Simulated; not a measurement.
# BF− (sextet): wave-function methods side by side, aug-cc-pVDZ, part 2 of 2

Gaussian basis; aug-cc-pVDZ, core rule «outside noble gas», up to 2 orbitals frozen.

## 8. CCSDT(Q) on UHF

File in.yaml:

```yaml
crystal:
  periodic: [false, false, false]
  atoms:
    - {symbol: B, position_ang: [0.000000, 0.000000, 0.000000]}
    - {symbol: F, position_ang: [0.000000, 0.000000, 1.402700]}
basis:
  gaussian: {orbitals: aug-cc-pVDZ}
total_charge: -1
magnetization: {spin_polarized: true, initial_magnetization: 5}
correlation: {method: ccsdt_q, electrons: outside_noble_gas}
```

Launch:

```console
> dft run in.yaml --threads 1 --pin off --events-out ev --progress --plain --max-ram 2393MiB
```

The program printed, cut to the lines that bear on the results:

```text
Functional definition: HF
  name "HF"
  cite "Fock, Z. Phys. 61, 126 (1930) doi:10.1007/BF01340294"
  parent pbe
[...]
741 factors; integrals over basis functions are off by at most 1.2e-7 eV
[...]
mean field -3366.94367927 eV, -123.7328980168 hartree, gradient 2.3e-6 eV, S^2 8.754095; 19 other end points of the search recorded, 0 dependent functions left out
determinant -3366.94367927 eV, -123.7328980168 hartree, with singles and doubles -3372.33135335 eV, -123.9308913875 hartree
determinant -3366.17171257 eV, -123.7045287637 hartree, with singles and doubles -3371.40022053 eV, -123.8966728875 hartree
determinant -3366.13241585 eV, -123.7030846361 hartree, with singles and doubles -3371.35838216 eV, -123.8951353557 hartree
determinant -3365.98970176 eV, -123.6978399900 hartree, with singles and doubles -3371.26012623 eV, -123.8915245167 hartree
determinant -3364.65447901 eV, -123.6487714591 hartree, with singles and doubles -3369.99255757 eV, -123.8449422279 hartree
determinant -3363.89823067 eV, -123.6209798449 hartree, with singles and doubles -3369.08710782 eV, -123.8116675632 hartree
determinant -3363.75083401 eV, -123.6155631176 hartree, with singles and doubles -3368.97635025 eV, -123.8075972976 hartree
2 core orbitals not correlated: weight in the atoms' cores, before any rotation towards them, 1.000 or more for the frozen orbitals, at most 0.000 for the correlated occupied ones
reference -3366.94367927 eV, -123.7328980168 hartree; 8, 3 occupied and 36, 41 virtual orbitals, 741 factors
second order -4.86533665 eV of doubles, -0.00000000 eV of singles
cycle   1  -5.22967357 eV  change   -3.6e-1 eV  update   5.9e-2
[...]
cycle  22  -5.53902429 eV  change   -7.0e-7 eV  update   8.7e-7
perturbative correction -0.00216836 eV, -0.0000796856 hartree
Total energy: -3372.48487192 eV, -123.9365330906 hartree
```

Run time: 39 s. Hardware: 1 thread of Arm Neoverse V2, shared host; peak memory 0.47 GiB.

From the report: ⟨S²⟩ of the determinant 8.754 (pure sextet: 8.75); correlation -5.5412 eV; T1 0.020; largest double amplitude 0.04.

## 9. CASSCF and MRCISD+Q, 11 electrons in 8 orbitals

File in.yaml:

```yaml
crystal:
  periodic: [false, false, false]
  atoms:
    - {symbol: B, position_ang: [0.000000, 0.000000, 0.000000]}
    - {symbol: F, position_ang: [0.000000, 0.000000, 1.402700]}
basis:
  gaussian: {orbitals: aug-cc-pVDZ}
total_charge: -1
magnetization: {spin_polarized: false, initial_magnetization: 5}
correlation: {method: fic_mrcisd_q, electrons: outside_noble_gas, active_space: {window: {electrons: 11, orbitals: 8}, shells: [{species: B, l: s, shell: 2}, {species: B, l: p, shell: 2}, {species: F, l: s, shell: 2}, {species: F, l: p, shell: 2}]}}
```

The command is unchanged.

The program printed, cut to the lines that bear on the results:

```text
Functional definition: HF
  name "HF"
  cite "Fock, Z. Phys. 61, 126 (1930) doi:10.1007/BF01340294"
  parent pbe
[...]
741 factors; integrals over basis functions are off by at most 1.2e-7 eV
[...]
mean field -3366.81553863 eV, -123.7281889352 hartree, gradient 3.7e-6 eV, S^2 8.750000; 13 other end points of the search recorded, 0 dependent functions left out
reference -3366.81553863 eV, -123.7281889352 hartree; 10, 5 occupied and 36, 41 virtual orbitals, 741 factors
state -3366.81974842 eV, -123.7283436421 hartree
contracted CI cycle   1: correlation 0.00000000 eV, 0.0000000000 hartree, residual 2.78e1 eV
contracted CI cycle   2: correlation -5.17120602 eV, -0.1900383162 hartree, residual 3.19e0 eV
contracted CI cycle   3: correlation -5.29016296 eV, -0.1944099031 hartree, residual 8.17e-1 eV
contracted CI cycle   4: correlation -5.29779417 eV, -0.1946903447 hartree, residual 1.94e-1 eV
contracted CI cycle   5: correlation -5.29831313 eV, -0.1947094162 hartree, residual 5.83e-2 eV
contracted CI cycle   6: correlation -5.29836607 eV, -0.1947113619 hartree, residual 1.96e-2 eV
contracted CI cycle   7: correlation -5.29837109 eV, -0.1947115462 hartree, residual 4.88e-3 eV
contracted CI cycle   8: correlation -5.29837142 eV, -0.1947115582 hartree, residual 1.38e-3 eV
contracted CI cycle   9: correlation -5.29837144 eV, -0.1947115592 hartree, residual 3.98e-4 eV
state -3366.81974842 eV, -123.7283436421 hartree; corrected -3372.40815099 eV, -123.9337136485 hartree
Total energy: -3372.40815099 eV, -123.9337136485 hartree
Checks for a lower state left out: starts, orbital_swaps
```

Wall time 2.5 s (1 thread of Arm Neoverse V2, shared host).

From the report: 14 determinants; active occupations 2.00, 2.00, 2.00, 1.00, 1.00, 1.00, 1.00, 1.00.

## 10. CASSCF and NEVPT4(SD), 11 electrons in 8 orbitals

File in.yaml:

```yaml
crystal:
  periodic: [false, false, false]
  atoms:
    - {symbol: B, position_ang: [0.000000, 0.000000, 0.000000]}
    - {symbol: F, position_ang: [0.000000, 0.000000, 1.402700]}
basis:
  gaussian: {orbitals: aug-cc-pVDZ}
total_charge: -1
magnetization: {spin_polarized: false, initial_magnetization: 5}
correlation: {method: fic_nevpt4_sd, electrons: outside_noble_gas, active_space: {window: {electrons: 11, orbitals: 8}, shells: [{species: B, l: s, shell: 2}, {species: B, l: p, shell: 2}, {species: F, l: s, shell: 2}, {species: F, l: p, shell: 2}]}}
```

Same command.

The program printed, cut to the lines that bear on the results:

```text
Functional definition: HF
  name "HF"
  cite "Fock, Z. Phys. 61, 126 (1930) doi:10.1007/BF01340294"
  parent pbe
[...]
741 factors; integrals over basis functions are off by at most 1.2e-7 eV
[...]
mean field -3366.81553863 eV, -123.7281889352 hartree, gradient 3.7e-6 eV, S^2 8.750000; 13 other end points of the search recorded, 0 dependent functions left out
reference -3366.81553863 eV, -123.7281889352 hartree; 10, 5 occupied and 36, 41 virtual orbitals, 741 factors
state -3366.81974842 eV, -123.7283436421 hartree
state -3366.81974842 eV, -123.7283436421 hartree; corrected -3372.29121235 eV, -123.9294162327 hartree
Total energy: -3372.29121235 eV, -123.9294162327 hartree
Checks for a lower state left out: starts, orbital_swaps
```

Run time: 2.1 s. Hardware: 1 thread of Arm Neoverse V2, shared host.

From the report: 14 determinants; active occupations 2.00, 2.00, 2.00, 1.00, 1.00, 1.00, 1.00, 1.00.

## 11. CASSCF and NEVPT2, 11 electrons in 8 orbitals

File in.yaml:

```yaml
crystal:
  periodic: [false, false, false]
  atoms:
    - {symbol: B, position_ang: [0.000000, 0.000000, 0.000000]}
    - {symbol: F, position_ang: [0.000000, 0.000000, 1.402700]}
basis:
  gaussian: {orbitals: aug-cc-pVDZ}
total_charge: -1
magnetization: {spin_polarized: false, initial_magnetization: 5}
correlation: {method: sc_nevpt2, electrons: outside_noble_gas, active_space: {window: {electrons: 11, orbitals: 8}, shells: [{species: B, l: s, shell: 2}, {species: B, l: p, shell: 2}, {species: F, l: s, shell: 2}, {species: F, l: p, shell: 2}]}}
```

Same command.

The program printed, cut to the lines that bear on the results:

```text
Functional definition: HF
  name "HF"
  cite "Fock, Z. Phys. 61, 126 (1930) doi:10.1007/BF01340294"
  parent pbe
[...]
741 factors; integrals over basis functions are off by at most 1.2e-7 eV
[...]
mean field -3366.81553863 eV, -123.7281889352 hartree, gradient 3.7e-6 eV, S^2 8.750000; 13 other end points of the search recorded, 0 dependent functions left out
reference -3366.81553863 eV, -123.7281889352 hartree; 10, 5 occupied and 36, 41 virtual orbitals, 741 factors
state -3366.81974842 eV, -123.7283436421 hartree
state -3366.81974842 eV, -123.7283436421 hartree; corrected -3371.19058096 eV, -123.8889687751 hartree
Total energy: -3371.19058096 eV, -123.8889687751 hartree
Checks for a lower state left out: starts, orbital_swaps
```

Run time: 1.5 s. Hardware: 1 thread of Arm Neoverse V2, shared host.

From the report: 14 determinants; active occupations 2.00, 2.00, 2.00, 1.00, 1.00, 1.00, 1.00, 1.00.

## 12. Natural occupations

Natural occupations of the CASSCF valence state about the gap (report; correlated orbitals 4 to 8): 1.000, 1.000, 1.000, 1.000, 1.000. The count of effectively unpaired electrons, Σ n²(2 − n)², is 5.00; a single determinant of this spin has 5.

## 13. The ladder

The yardstick is UCCSDT(Q), where the cluster series has nearly closed. Rows without a time come out of other runs: HF, MP2 and CCSD of CCSD(T), CCSDT of CCSDT(Q), CASSCF and MRCISD of the multireference runs.

Differences are taken before rounding.

| method | energy from the lowest RHF (kcal/mol) | from UCCSDT(Q) (kcal/mol) | time |
| --- | --- | --- | --- |
| RHF | 0.00 | +130.74 |  |
| UHF | -2.95 | +127.78 |  |
| RMP2 | -115.29 | +15.45 |  |
| UMP2 | -115.15 | +15.59 |  |
| CISD | -122.94 | +7.80 | 17 s |
| RCCSD | -127.88 | +2.86 |  |
| UCCSD | -127.94 | +2.80 |  |
| RCCSD(T) | -130.31 | +0.43 | 8 s |
| UCCSD(T) | -130.33 | +0.40 | 8.5 s |
| BCCD(T) | -130.32 | +0.42 | 8.5 s |
| RCCSDT | -130.66 | +0.08 |  |
| UCCSDT | -130.69 | +0.05 |  |
| RCCSDT(Q) | -130.70 | +0.04 | 44 s |
| UCCSDT(Q) | -130.74 | 0 | 39 s |
| CASSCF valence | -0.10 | +130.64 |  |
| NEVPT2 valence | -100.89 | +29.85 | 1.5 s |
| NEVPT4(SD) valence | -126.27 | +4.47 | 2.1 s |
| MRCISD valence | -122.28 | +8.46 |  |
| MRCISD+Q valence | -128.97 | +1.77 | 2.5 s |

Among the levels timed on like hardware and quicker than the yardstick, those that no quicker one beats, quickest first: NEVPT2 valence (1.5 s, +29.85 kcal/mol); NEVPT4(SD) valence (2.1 s, +4.47 kcal/mol); MRCISD+Q valence (2.5 s, +1.77 kcal/mol); RCCSD(T) (8 s, +0.43 kcal/mol); UCCSD(T) (8.5 s, +0.40 kcal/mol).

## 14. Outcome

What follows sums up all 2 parts.

```
                         quantity                                                   value
   UCCSDT(Q) below the RHF energy                                              -5.6693 eV
              RMP2 from UCCSDT(Q)                                         +15.45 kcal/mol
              UMP2 from UCCSDT(Q)                                         +15.59 kcal/mol
             RCCSD from UCCSDT(Q)                                          +2.86 kcal/mol
          RCCSD(T) from UCCSDT(Q)                                          +0.43 kcal/mol
          UCCSD(T) from UCCSDT(Q)                                          +0.40 kcal/mol
         RCCSDT(Q) from UCCSDT(Q)                                          +0.04 kcal/mol
    NEVPT2 valence from UCCSDT(Q)                                         +29.85 kcal/mol
NEVPT4(SD) valence from UCCSDT(Q)                                          +4.47 kcal/mol
  MRCISD+Q valence from UCCSDT(Q)                                          +1.77 kcal/mol
levels within 1 kcal/mol (43 meV)  RCCSD(T), UCCSD(T), BCCD(T), RCCSDT, UCCSDT, RCCSDT(Q)
                    T1 diagnostic                                                   0.021
   effectively unpaired electrons                                                    5.00
```

**Reading.** RCCSD(T) misses by +0.43 kcal/mol, 0.3 % of the correlation energy. One determinant dominates. Of the multireference levels listed MRCISD+Q valence comes nearest in total energy (+1.77 kcal/mol), which doesn't show that its space is the better one. These misses are within one basis, not against nature; the frozen cores of restricted and unrestricted runs differ, which can shift their rows. The highest orbital lies above zero: the basis alone holds the extra electron.

UCCSD(T) reaches 0.40 kcal/mol from the reference in 8.5 s, where UCCSDT(Q) took 39 s; the quickest level in the cost chart, NEVPT2 valence, takes 1.5 s and misses by 29.85 kcal/mol.
